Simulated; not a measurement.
**C2H4: vertical energies of changing the electron count from a Python script**

What does it cost to change the electron count of C2H4? A script is to give vertical energies of changing the electron count; the system is C2H4. SMILES: C=C.

All numbers are computed with an electronic-structure code, driven from Python. Level of theory: CCSD(T)/def2-SVPD.

## 1. Starting point

Bond lengths: C1–C2 1.336 Å, C1–H3 1.085 Å, C1–H4 1.085 Å, C2–H5 1.085 Å, C2–H6 1.085 Å. Angles: C1–C2–H5 121.0°, C1–C2–H6 121.1°, H5–C2–H6 117.9°, C2–C1–H3 121.0°, C2–C1–H4 121.1°, H3–C1–H4 117.9°.

The script reads c2h4.xyz:

```xyz
6

C    -0.66670   -0.03960   -0.00470
C     0.66670    0.03960    0.00470
H    -1.28100    0.84410    0.13670
H    -1.17010   -0.98960   -0.15400
H     1.28100   -0.84410   -0.13670
H     1.17010    0.98960    0.15400
```

## 2. The code

Contents of c2h4.py:

```python
"""Removing and adding an electron on C2H4 at fixed geometry."""

import dft as az


def total_energy(molecule, charge=0, unpaired=0):
    calc = (
        molecule.calculation()
        .basis(gaussian="def2-SVPD")
        .correlation("CCSD(T)")
    )
    if charge:
        calc = calc.charge(charge)
    if unpaired:
        calc = calc.spin("collinear", total=unpaired)
    return calc.run(threads=1, backend="cpu").report["free_energy_ev"]

c2h4 = az.Crystal.molecule_from_extxyz("c2h4.xyz")

# total-energy differences at one geometry
parent = total_energy(c2h4, 0, 0)
cation = total_energy(c2h4, 1, 1)
print(f"E(N)   = {parent:.5f} eV")
print(f"E(N-1) = {cation:.5f} eV  (1 unpaired)")
print(f"vertical ionisation energy {cation - parent:.3f} eV")
anion = total_energy(c2h4, -1, 1)
print(f"E(N+1) = {anion:.5f} eV  (1 unpaired)")
print(f"vertical electron affinity {parent - anion:.3f} eV" + ("" if anion < parent else " (unbound in this basis)"))
print(f"fundamental gap IP - EA = {cation + anion - 2 * parent:.3f} eV")
```

## 3. The calls as engine input

The package turns the script's settings into the engine's input (first run):

```yaml
crystal:
  periodic: [false, false, false]
  atoms:
    - { symbol: C, position_ang: [-0.6667, -0.0396, -0.0047] }
    - { symbol: C, position_ang: [0.6667, 0.0396, 0.0047] }
    - { symbol: H, position_ang: [-1.281, 0.8441, 0.1367] }
    - { symbol: H, position_ang: [-1.1701, -0.9896, -0.154] }
    - { symbol: H, position_ang: [1.281, -0.8441, -0.1367] }
    - { symbol: H, position_ang: [1.1701, 0.9896, 0.154] }
basis:
  gaussian:
    orbitals: def2-SVPD
correlation:
  method: ccsd_t
```

## 4. The run

Launch:

```console
$ python c2h4.py
```

**Question.** What does it cost to change the electron count at this fixed geometry?

**Answer**, as computed:

```
                  quantity      value
vertical ionisation energy  10.586 eV
vertical electron affinity  -2.525 eV
             runs compared          3
```

What this shows: The ionisation energy is a difference of two total energies at the neutral geometry. Against the measured ionisation energy of C2H4, 10.68 eV (NIST CCCBDB values in ase.data.cccbdb_ip), the calculated 10.59 eV is off by -0.9 %. 3 values of this kind are on record in papers (10.51 to 14.66 eV); this one was drawn at random among those near the lowest. The calculated value is vertical, at the geometry of the script. The added electron isn't bound in this basis, so the negative affinity reflects the basis as much as the molecule. At this unrelaxed geometry removing an electron costs 10.59 eV and an added one is unbound in this basis (by 2.52 eV). Caveats:
- The geometry is a force-field or estimated start, not a minimum of this method, and the basis set is short of its limit. All parts are taken at fixed geometry, without zero-point energy. At an unrelaxed start these energies can be a whole eV from those at the minimum, and a small affinity can change sign.
- A negative electron affinity means that the anion is unbound here; its size hangs on the basis and tends to about zero as the basis grows, and so does its part in any gap built on it.

**Sources of the measured values.**

Ethylene is a planar molecule of D₂h symmetry, its two CH₂ groups joined by a σ and a π bond, and the spin–spin couplings map this framework. They were measured by ¹³C NMR on gaseous, doubly enriched ¹³C₂H₄ at room temperature and extrapolated to zero density. The one-bond couplings are ¹J(C,C) = 67.92 ± 0.02 Hz and ¹J(C,H) = 156.03 ± 0.02 Hz, and ²J(C,H) is −2.55 Hz [1]. Between protons the coupling is 2.53 Hz within a CH₂ group, 11.81 Hz cis and 19.18 Hz trans across the double bond, each ± 0.02 Hz [1]. The absolute shieldings of the isolated molecule, referenced to external liquid TMS, are 64.367 ± 0.003 ppm for ¹³C and 25.462 ± 0.002 ppm for ¹H [1].

The molecular symmetry divides the vibrations into infrared-active and infrared-inactive sets. Gas-phase fundamentals quoted from earlier work include the active modes ν₇ (CH₂ wag) at 949.3, ν₁₂ (CH₂ scissoring) at 1443.5, ν₁₁ (CH stretch) at 2988.7 and ν₉ (CH stretch) at 3105.5 cm⁻¹, and the inactive ν₈ at 943 and ν₃ (scissoring) at 1342 cm⁻¹ [4]. Anharmonicity is decisive for the CH stretches, whose harmonic wavenumbers lie higher by roughly 150 cm⁻¹.

Condensed surroundings move these bands unevenly. For ethylene held in a type I clathrate hydrate at 6 K, tentative assignments put ν₇ at 949.54, a component of ν₁₂ at 1434.79, ν₁₁ at 2974.33 and ν₉ at 3090.16 cm⁻¹ [4]. The wag is thus almost unmoved, while the CH stretches fall by 14–15 cm⁻¹. Bands tentatively given to ν₈ (937.25), ν₄ (1023.79), ν₆ (1222.66) and ν₃ (1338.13 cm⁻¹) also appear there [4], presumably because the water cage lowers the symmetry. Ethylene formed by adding hydrogen atoms to C₂H₂ ice at 10 K shows ν₇ at 956 and ν₁₂ at 1437 cm⁻¹ in reflection–absorption spectra [3]; the wag is here about 7 cm⁻¹ above its gas value.

Ethylene gas flowing in argon over activated carbon gave bands at 950, 1420, 2970 and 3129 cm⁻¹ [5]. The first agrees with ν₇. The others lie 19–24 cm⁻¹ from the nearest infrared-active gas-phase fundamentals listed here, possibly because they mark maxima of rotational envelopes, and are doubtful as band origins.

The π electrons give rise to the first strong absorption in the vacuum ultraviolet. At 1 mbar, ethylene gas shows a doublet with peaks at 172.8 and 174.1 nm [6], or 7.1–7.2 eV. The peaks stand on a continuum, and added argon shifts them to the red [6]. They fall where the π→3s Rydberg transition is known to begin, overlapping the broad π→π* band, so neither is a vertical π→π* energy.

Although it has no dipole moment, the neutral molecule binds a positron: resonant annihilation in low-pressure gas gives a binding energy of 20 ± 10 meV, the wide error bar reflecting additional uncertainties in the measurement [2].

Sources

[1] "Gas-Phase Studies of NMR Shielding and Indirect Spin–Spin Coupling in 13C-Enriched Ethane and Ethylene" (2024, doi:10.3390/molecules29184460)
[2] "Effect of chlorination on positron binding to hydrocarbons: experiment and theory" (2021, arXiv:2104.05338)
[3] "Formation of complex molecules in translucent clouds: Acetaldehyde, vinyl alcohol, ketene, and ethanol via nonenergetic processing of C2H2 ice" (2020, arXiv:2002.06971)
[4] "Infrared spectroscopy of clathrate hydrates for planetary science: the ethylene case" (2021, arXiv:2104.07107)
[5] "Ethylene Elimination Using Activated Carbons Obtained from Baru (Dipteryx alata vog.) Waste and Impregnated with Copper Oxide" (2024, doi:10.3390/molecules29122717)
[6] "Absorption spectroscopy of xenon and ethylene-noble gas mixtures at high pressure: Towards Bose-Einstein condensation of vacuum ultraviolet photons" (2016, arXiv:1608.00502)

NIST CCCBDB values in ase.data.cccbdb_ip reports, for the gas of C2H4: ionisation energy 10.68 eV (vertical).

Timing: 4 timed runs behind this (inputs of 6 atoms) took 1.9 to 72 s of wall time each, on one thread of Arm Neoverse V1. The hosts were shared, and the program was a development build.
